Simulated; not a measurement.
**Computed properties of TiPbO3**

TiPbO$_{3}$:
```cif
data_O3PbTi
_chemical_formula_sum 'Ti1 Pb1 O3'
_space_group_name_H-M_alt 'P 1'
_space_group_IT_number 1
_cell_length_a 3.91959
_cell_length_b 3.91959
_cell_length_c 3.91959
_cell_angle_alpha 90.000
_cell_angle_beta 90.000
_cell_angle_gamma 90.000
loop_
_space_group_symop_operation_xyz
  'x, y, z'
loop_
_atom_site_label
_atom_site_type_symbol
_atom_site_fract_x
_atom_site_fract_y
_atom_site_fract_z
_atom_site_occupancy
Ti1 Ti 0.50000 0.50000 0.50000 1
Pb1 Pb 0.00000 0.00000 0.00000 1
O1 O 0.50000 0.00000 0.50000 1
O2 O 0.00000 0.50000 0.50000 1
O3 O 0.50000 0.50000 0.00000 1
```

Space group Pm-3m (No. 221), cubic perovskite; conventional cell a = b = c = 3.920 Å, α = β = γ = 90.00°.

Method: plane-wave PAW PBEsol. Structure relaxed to zero pressure with the same functional. Other levels are named where they apply.

**Cell and energy**

- Volume per atom = 12.04 Å³
- Density = 8.36 g/cm³
- Formation energy from the elements (no fitted shifts) = -2.32 eV/atom

**Electronic structure**

* **Band gap**: 1.58 eV (smallest direct gap 1.58 eV)
* **Valence-band maximum**: at X
* **Conduction-band minimum**: at Γ
* **Electron effective mass, band 1 of 3 at the edge**: 0.95 along [110], 0.72 along [111] (mₑ)
* **Electron effective mass, band 2 of 3 at the edge**: 0.44 along [100], 0.80 along [110], 0.63 along [111] (mₑ)
* **Electron effective mass, band 3 of 3 at the edge**: 0.44 along [100], 0.44 along [110], 0.63 along [111] (mₑ)
* **Electron effective mass with spin–orbit coupling, band 1 of 2 at the edge**: 1.3 along [100], 0.87 along [110], 0.69 along [111] (mₑ)
* **Electron effective mass with spin–orbit coupling, band 2 of 2 at the edge**: 0.44 along [100], 0.53 along [110], 0.63 along [111] (mₑ)
* **Hole effective mass**: 0.22, 0.74, 0.74 mₑ (principal values)
* **Hole effective mass with spin–orbit coupling**: 0.21, 0.73, 0.73 mₑ (principal values)
* **HSE06 gap on the PBEsol cell**: 2.71 eV
* **Gap with spin–orbit coupling**: 1.54 eV

**Mechanics**

- Bulk modulus (Birch–Murnaghan fit): 191 GPa
- Pressure derivative B′: 4.5
- Elastic constants (relaxed ions, GPa): C11 = 319, C12 = 127, C44 = 101
- Mechanical stability: stable (all eigenvalues of C positive)
- Hill bulk and shear moduli: 191 and 99.1 GPa
- Young's modulus: 253 GPa
- Poisson's ratio: 0.28
- Debye temperature from the elastic constants: 498 K

**Dielectric response**

- Electronic dielectric constant ε∞ (DFPT): 8.59
- Born charges (a third of the trace): Ti +7.22, Pb +3.90, O -3.70 e

**Phonons**

- Highest zone-centre frequency (without LO–TO term) = 485 cm^-1
- Zone-centre stability = unstable, softest mode 155i cm⁻¹
- Dynamical stability on the path = unstable, down to 157i cm⁻¹

Measured values beside these (the calculation is for a static lattice, so differences also hold thermal and zero-point effects unless the basis says static lattice):

| quantity | measured | PBEsol | basis and source |
|---|---|---|---|
| a (Å) | 3.930 | 3.920 | 0 K or low temperature; 0 K; cubic phase extrapolated to 0 K; as given in D. I. Bilc, R. Orlando, R. Shaltaf et al., Physical Review B (2008), arXiv:0805.0753 |

This is a known high-temperature phase of the composition, computed here at zero pressure and temperature. The cell was relaxed with PBEsol under the symmetry of its start. The run is not spin-polarised. The references are the lowest solids computed at this level, not always the standard phases (solids in place of the gases). Scalar-relativistic: spin–orbit coupling is off unless named, which matters more the heavier the elements.

Potentials: the earlier of the program's two PAW sets. The files were generated under PBE; for other functionals the program regenerates the frozen cores, and for LDA and PBEsol the local potential too.
